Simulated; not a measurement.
**PO+ (triplet): correlated methods under varied settings**

Aim: run PO+ (triplet) at one geometry under a spread of methods and options, and see what each costs and gives.

The runs use an electronic-structure code, Gaussian basis; the settings change from run to run.

15 further runs of the same task are left out: 5 that didn't finish, 10 set aside as unsound or not needed.

## Step 1: What is computed

The geometry is a PBE0/def2-TZVP stationary point (not a proven minimum) of the parent state, kept for this charge and spin.

2 atoms, charge 1, spin multiplicity 3.

Atoms are counted from 1 here; the program's logs count them from 0.

Bond lengths: O1–P2 1.719 Å.

## Step 2: HF/6-31G

The input, in.yaml:

```yaml
crystal:
  periodic: [false, false, false]
  atoms:
    - {symbol: O, position_ang: [0.000000, 0.000000, 0.000000]}
    - {symbol: P, position_ang: [0.000000, 0.000000, 1.718900]}
basis:
  gaussian: {orbitals: 6-31G}
total_charge: 1
magnetization: {spin_polarized: true, initial_magnetization: 2}
hamiltonian: {xc: hf}
accuracy: high
output: {orbitals: {seedname: orbitals}}
```

The run is started by

```
dft run in.yaml --threads 1 --pin off --events-out ev --progress --plain --max-ram 2393MiB
```

Log:

```text
Functional definition: HF
  name "HF"
  cite "Fock, Z. Phys. 61, 126 (1930) doi:10.1007/BF01340294"
  parent pbe
  exchange = exact_x
  correlation = 0
401 factors; integrals over basis functions are off by at most 3.0e-9 eV
mean field evaluation 1: about -11280.1633 eV, gradient 4.9e1 eV
mean field evaluation 2: about -11280.2924 eV, gradient 4.9e1 eV
mean field evaluation 4: about -11292.6392 eV, gradient 6.2e0 eV
mean field evaluation 8: about -11293.4265 eV, gradient 8.0e-1 eV
mean field evaluation 16: about -11293.5107 eV, gradient 3.6e-1 eV
mean field evaluation 32: about -11295.2330 eV, gradient 2.3e-3 eV
mean field evaluation 64: about -11293.8112 eV, gradient 6.6e-1 eV
mean field evaluation 96: about -11295.1012 eV, gradient 5.3e-1 eV
mean field evaluation 128: about -11294.8376 eV, gradient 7.5e-1 eV
mean field evaluation 160: about -11289.7515 eV, gradient 2.1e1 eV
mean field evaluation 192: about -11292.6188 eV, gradient 2.3e1 eV
mean field evaluation 224: about -11292.3852 eV, gradient 7.1e-1 eV
mean field evaluation 256: about -11293.4805 eV, gradient 2.9e-1 eV
mean field evaluation 288: about -11293.5005 eV, gradient 1.1e0 eV
mean field evaluation 320: about -11295.1050 eV, gradient 5.6e-1 eV
mean field -11295.23295342 eV, -415.0921548544 hartree, gradient 5.0e-8 eV, S^2 2.021972; 8 other end points of the search recorded, 0 dependent functions left out
reference -11295.23295342 eV, -415.0921548544 hartree; 12, 10 occupied and 10, 12 virtual orbitals, 401 factors
Total energy: -11295.23295342 eV, -415.0921548544 hartree
```

Wall time 0.48 s (1 thread of Arm Neoverse V2, shared host).

From the report: ⟨S²⟩ of the determinant 2.022 (pure triplet: 2.00).

## Step 3: BCCD(T) on ROHF/6-31G

The input, in.yaml:

```yaml
crystal:
  periodic: [false, false, false]
  atoms:
    - {symbol: O, position_ang: [0.000000, 0.000000, 0.000000]}
    - {symbol: P, position_ang: [0.000000, 0.000000, 1.718900]}
basis:
  gaussian: {orbitals: 6-31G}
total_charge: 1
magnetization: {spin_polarized: false, initial_magnetization: 2}
correlation: {method: bccd_t, electrons: all}
```

The command is unchanged.

Log:

```text
Functional definition: HF
  name "HF"
  cite "Fock, Z. Phys. 61, 126 (1930) doi:10.1007/BF01340294"
  parent pbe
  exchange = exact_x
  correlation = 0
215 factors; integrals over basis functions are off by at most 1.6e-4 eV
mean field evaluation 1: about -11279.0183 eV, gradient 6.5e1 eV
mean field evaluation 2: about -11279.1267 eV, gradient 6.5e1 eV
mean field evaluation 4: about -11291.2997 eV, gradient 2.1e1 eV
mean field evaluation 8: about -11293.1997 eV, gradient 1.6e0 eV
mean field evaluation 16: about -11293.2961 eV, gradient 9.5e-4 eV
mean field evaluation 32: about -11295.1647 eV, gradient 5.2e-1 eV
mean field evaluation 64: about -11293.2961 eV, gradient 1.1e-2 eV
mean field evaluation 96: about -11294.7684 eV, gradient 2.2e-2 eV
mean field evaluation 128: about -11294.8350 eV, gradient 6.0e-1 eV
mean field evaluation 160: about -11295.1747 eV, gradient 4.7e-1 eV
mean field evaluation 192: about -11283.4838 eV, gradient 2.0e1 eV
mean field evaluation 224: about -11284.3316 eV, gradient 5.9e0 eV
mean field evaluation 256: about -11282.4289 eV, gradient 4.3e1 eV
mean field evaluation 288: about -11289.4535 eV, gradient 1.2e-1 eV
mean field evaluation 320: about -11288.7395 eV, gradient 9.3e-3 eV
mean field evaluation 352: about -11294.7681 eV, gradient 1.9e-1 eV
mean field evaluation 384: about -11293.2961 eV, gradient 2.0e-2 eV
mean field evaluation 416: about -11293.2959 eV, gradient 1.2e-1 eV
mean field evaluation 448: about -11282.7306 eV, gradient 1.1e1 eV
mean field evaluation 480: about -11294.7672 eV, gradient 2.6e-1 eV
mean field evaluation 512: about -11288.6764 eV, gradient 1.7e1 eV
mean field evaluation 544: about -11288.7394 eV, gradient 3.3e-1 eV
mean field evaluation 576: about -11290.3715 eV, gradient 2.8e0 eV
mean field evaluation 608: about -11285.7865 eV, gradient 8.7e-1 eV
mean field evaluation 640: about -11284.1765 eV, gradient 3.5e0 eV
mean field evaluation 672: about -11289.6862 eV, gradient 1.3e-3 eV
mean field evaluation 704: about -11283.0454 eV, gradient 4.4e-4 eV
mean field evaluation 736: about -11283.1636 eV, gradient 1.6e-2 eV
mean field evaluation 768: about -11287.3281 eV, gradient 2.7e1 eV
mean field evaluation 800: about -11294.7684 eV, gradient 2.0e-2 eV
mean field evaluation 832: about -11288.8145 eV, gradient 1.6e1 eV
mean field evaluation 864: about -11290.5061 eV, gradient 2.5e0 eV
mean field evaluation 896: about -11289.5681 eV, gradient 7.9e0 eV
mean field evaluation 928: about -11288.4865 eV, gradient 1.5e-1 eV
mean field evaluation 960: about -11293.2841 eV, gradient 7.7e-1 eV
mean field evaluation 992: about -11295.1721 eV, gradient 8.3e-3 eV
mean field evaluation 1024: about -11285.8010 eV, gradient 9.0e-4 eV
mean field evaluation 1056: about -11288.7395 eV, gradient 2.6e-3 eV
mean field -11295.17208621 eV, -415.0899180257 hartree, gradient 2.8e-6 eV, S^2 2.000000; 14 other end points of the search recorded, 0 dependent functions left out
mean field evaluation 1088: about -11293.4904 eV, gradient 2.5e-1 eV
mean field evaluation 1120: about -11294.5104 eV, gradient 4.9e0 eV
mean field evaluation 1152: about -11295.1576 eV, gradient 7.2e-1 eV
mean field evaluation 1184: about -11287.4862 eV, gradient 1.1e1 eV
mean field evaluation 1216: about -11295.2100 eV, gradient 3.8e-1 eV
determinant -11295.17208621 eV, -415.0899180257 hartree, with singles and doubles -11299.38201443 eV, -415.2446300341 hartree
determinant -11294.76841941 eV, -415.0750835442 hartree, with singles and doubles -11298.87160237 eV, -415.2258727369 hartree
determinant -11293.29614550 eV, -415.0209784759 hartree, with singles and doubles -11298.29640355 eV, -415.2047345701 hartree
determinant -11295.17208621 eV, -415.0899180257 hartree, with singles and doubles -11299.42219054 eV, -415.2461064790 hartree
determinant -11294.76841941 eV, -415.0750835442 hartree, with singles and doubles -11298.87659364 eV, -415.2260561625 hartree
mean field evaluation 1248: about -11295.1721 eV, gradient 9.9e-3 eV
reference -11295.17208621 eV, -415.0899180257 hartree; 12, 10 occupied and 10, 12 virtual orbitals, 215 factors
second order -3.75419002 eV of doubles, -0.02356257 eV of singles
cycle   1  -4.18665610 eV  change    6.3e-2 eV  update   3.4e-2
cycle   2  -4.19495450 eV  change   -8.3e-3 eV  update   1.1e-2
cycle   3  -4.20345240 eV  change   -8.5e-3 eV  update   3.7e-3
cycle   4  -4.19980557 eV  change    3.6e-3 eV  update   2.0e-3
cycle   5  -4.20122107 eV  change   -1.4e-3 eV  update   1.3e-3
cycle   6  -4.20195452 eV  change   -7.3e-4 eV  update   7.2e-4
cycle   7  -4.20216811 eV  change   -2.1e-4 eV  update   4.1e-4
cycle   8  -4.20245704 eV  change   -2.9e-4 eV  update   3.1e-4
cycle   9  -4.20299454 eV  change   -5.4e-4 eV  update   2.4e-4
cycle  10  -4.20328959 eV  change   -3.0e-4 eV  update   1.5e-4
cycle  11  -4.20352760 eV  change   -2.4e-4 eV  update   9.0e-5
cycle  12  -4.20359022 eV  change   -6.3e-5 eV  update   5.0e-5
cycle  13  -4.20362661 eV  change   -3.6e-5 eV  update   2.8e-5
cycle  14  -4.20364971 eV  change   -2.3e-5 eV  update   1.6e-5
cycle  15  -4.20366402 eV  change   -1.4e-5 eV  update   8.6e-6
cycle  16  -4.20366747 eV  change   -3.4e-6 eV  update   3.8e-6
perturbative correction -0.29196207 eV, -0.0107294082 hartree
WARN: the results are in doubt because among natural orbitals full CI differs from the method by -0.158 eV
Total energy: -11299.66771575 eV, -415.2551293640 hartree
In doubt: among natural orbitals full CI differs from the method by -0.158 eV
```

Run time: 1.9 s. Hardware: 1 thread of Arm Neoverse V2, shared host.

From the report: correlation -4.4956 eV; largest double amplitude 0.18. The program marks this result as in doubt; its last lines say why.

## Step 4: CASSCF(6,4)/6-31G

in.yaml: that of step 3 with these lines changed.

```diff
@@ -9,2 +9,2 @@
 magnetization: {spin_polarized: false, initial_magnetization: 2}
-correlation: {method: bccd_t, electrons: all}
+correlation: {active_space: {window: {electrons: 6, orbitals: 4}}}
```

Same command.

Log:

```text
Functional definition: HF
  name "HF"
  cite "Fock, Z. Phys. 61, 126 (1930) doi:10.1007/BF01340294"
  parent pbe
  exchange = exact_x
  correlation = 0
215 factors; integrals over basis functions are off by at most 1.6e-4 eV
mean field evaluation 1: about -11279.0183 eV, gradient 6.5e1 eV
mean field evaluation 2: about -11279.1267 eV, gradient 6.5e1 eV
mean field evaluation 4: about -11291.2997 eV, gradient 2.1e1 eV
mean field evaluation 8: about -11293.1997 eV, gradient 1.6e0 eV
mean field evaluation 16: about -11293.2961 eV, gradient 9.5e-4 eV
mean field evaluation 32: about -11295.1647 eV, gradient 5.2e-1 eV
mean field evaluation 64: about -11282.4289 eV, gradient 4.3e1 eV
mean field evaluation 96: about -11294.7681 eV, gradient 1.5e-1 eV
mean field evaluation 128: about -11291.0443 eV, gradient 1.1e1 eV
mean field evaluation 160: about -11285.4344 eV, gradient 8.5e0 eV
mean field evaluation 192: about -11288.5481 eV, gradient 1.1e1 eV
mean field evaluation 224: about -11294.7684 eV, gradient 1.3e-4 eV
mean field -11295.17208621 eV, -415.0899180257 hartree, gradient 2.8e-6 eV, S^2 2.000000; 14 other end points of the search recorded, 0 dependent functions left out
reference -11295.17208621 eV, -415.0899180257 hartree; 12, 10 occupied and 10, 12 virtual orbitals, 215 factors
state -11295.17890086 eV, -415.0901684595 hartree
Total energy: -11295.17890086 eV, -415.0901684595 hartree
```

Run time: 0.72 s. Hardware: 1 thread of Arm Neoverse V2, shared host.

From the report: 16 determinants; active occupations 2.00, 2.00, 1.00, 1.00.

## Step 5: HF/6-31G

The input, in.yaml:

```yaml
crystal:
  periodic: [false, false, false]
  atoms:
    - {symbol: O, position_ang: [0.000000, 0.000000, 0.000000]}
    - {symbol: P, position_ang: [0.000000, 0.000000, 1.718900]}
basis:
  gaussian: {orbitals: 6-31G, fitting: {mean_field: def2-universal-jkfit}}
total_charge: 1
magnetization: {spin_polarized: false, initial_magnetization: 2}
hamiltonian: {xc: hf}
output: {orbitals: {seedname: orbitals}}
```

The command is unchanged.

Log:

```text
Functional definition: HF
  name "HF"
  cite "Fock, Z. Phys. 61, 126 (1930) doi:10.1007/BF01340294"
  parent pbe
  exchange = exact_x
  correlation = 0
205 factors; integrals over basis functions are off by at most 3.3e-3 eV
mean field evaluation 1: about -11279.0502 eV, gradient 6.5e1 eV
mean field evaluation 2: about -11229.1735 eV, gradient 1.2e2 eV
mean field evaluation 4: about -11293.0036 eV, gradient 4.0e0 eV
mean field evaluation 8: about -11293.2952 eV, gradient 2.6e-3 eV
mean field evaluation 16: about -11295.1637 eV, gradient 5.7e-1 eV
mean field evaluation 32: about -11294.9487 eV, gradient 6.2e-1 eV
mean field evaluation 64: about -11288.6901 eV, gradient 6.4e0 eV
mean field evaluation 96: about -11294.6154 eV, gradient 4.7e0 eV
mean field evaluation 128: about -11281.9751 eV, gradient 4.6e1 eV
mean field evaluation 160: about -11293.0977 eV, gradient 5.9e0 eV
mean field -11295.17134186 eV, -415.0898906711 hartree, gradient 1.0e-5 eV, S^2 2.000000; 6 other end points of the search recorded, 0 dependent functions left out
reference -11295.17134186 eV, -415.0898906711 hartree; 12, 10 occupied and 10, 12 virtual orbitals, 205 factors
Total energy: -11295.17134186 eV, -415.0898906711 hartree
```

Wall time 0.24 s (1 thread of Arm Neoverse V2, shared host).

## Step 6: HF/6-31G

in.yaml: that of step 5 with these lines changed.

```diff
@@ -8,3 +8,3 @@
 total_charge: 1
-magnetization: {spin_polarized: false, initial_magnetization: 2}
+magnetization: {spin_polarized: true, initial_magnetization: 2}
 hamiltonian: {xc: hf}
```

The command is unchanged.

Log:

```text
Functional definition: HF
  name "HF"
  cite "Fock, Z. Phys. 61, 126 (1930) doi:10.1007/BF01340294"
  parent pbe
  exchange = exact_x
  correlation = 0
205 factors; integrals over basis functions are off by at most 3.3e-3 eV
mean field evaluation 1: about -11280.2166 eV, gradient 4.9e1 eV
mean field evaluation 2: about -11252.2611 eV, gradient 8.7e1 eV
mean field evaluation 4: about -11293.2083 eV, gradient 2.6e0 eV
mean field evaluation 8: about -11293.4806 eV, gradient 2.8e-1 eV
mean field evaluation 16: about -11293.7397 eV, gradient 1.1e-1 eV
mean field evaluation 32: about -11294.2122 eV, gradient 1.7e0 eV
mean field evaluation 64: about -11294.7464 eV, gradient 4.5e0 eV
mean field evaluation 96: about -11288.0773 eV, gradient 2.4e1 eV
mean field evaluation 128: about -11293.1365 eV, gradient 3.8e0 eV
mean field evaluation 160: about -11289.4433 eV, gradient 5.6e0 eV
mean field evaluation 192: about -11290.8927 eV, gradient 1.3e1 eV
mean field -11295.23206470 eV, -415.0921221943 hartree, gradient 1.6e-5 eV, S^2 2.021968; 9 other end points of the search recorded, 0 dependent functions left out
reference -11295.23206470 eV, -415.0921221943 hartree; 12, 10 occupied and 10, 12 virtual orbitals, 205 factors
Total energy: -11295.23206470 eV, -415.0921221943 hartree
```

It took 0.39 s on 1 thread of Arm Neoverse V2, shared host.

From the report: ⟨S²⟩ of the determinant 2.022 (pure triplet: 2.00).

(Continued in part 2 of 2.)
